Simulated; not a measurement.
**Lattice parameter a of some bcc solids**

Method: revPBE (PAW). References are measured values corrected to a static lattice.

Values in Å.

| solid | reference | revPBE | error (%) |
|---|---|---|---|
| bcc Ta | 3.299 | 3.333 | +1.03 |
| bcc Cs | 6.039 | 6.370 | +5.48 |
| bcc K | 5.212 | 5.421 | +4.01 |
| bcc V | 3.021 | 3.014 | -0.23 |
| bcc Fe | 2.853 | 2.852 | -0.04 |
| bcc W | 3.16 | 3.193 | +1.04 |

Over these 6 solids the mean error is +1.88 %, the mean absolute error 1.97 % (median 1.04 %), and the worst case bcc Cs at +5.48 %; the value is too high in 4 of 6 cases.

All these references are brought to a static lattice.

Spin–orbit coupling is left out, also for the solids with elements from indium on (bcc Ta, bcc Cs, bcc W); its size isn't shown.

Differences are worked out from the printed values.

Caveats: for bcc Cs and bcc K the cell's volume is over a tenth larger than the measured one, in the same bcc phase. The program's density-functional and Hartree–Fock values are scalar-relativistic unless marked +SOC, with PAW data made under PBE.

The program's runs of these crystals have no spin polarisation, but for bcc Fe.

Density-functional runs with spin start from parallel moments for bcc Fe.

Not in this set, of the bcc solids with a reference value in our tables and a result at some level: 7 for no value at revPBE (not run, a failed fit, an unstable or unbound cell, or a value held back for tests); 3 for a high-temperature or high-pressure phase (bcc Ti, bcc Tl, bcc Zr). These can be a level's worst cases. Layered and molecular crystals are counted apart. The metals Ce to Yb are counted apart.

References as tabulated in Mejia-Rodriguez and Trickey (2018), arXiv:1807.09216; Csonka et al. (2009), arXiv:0903.4037.
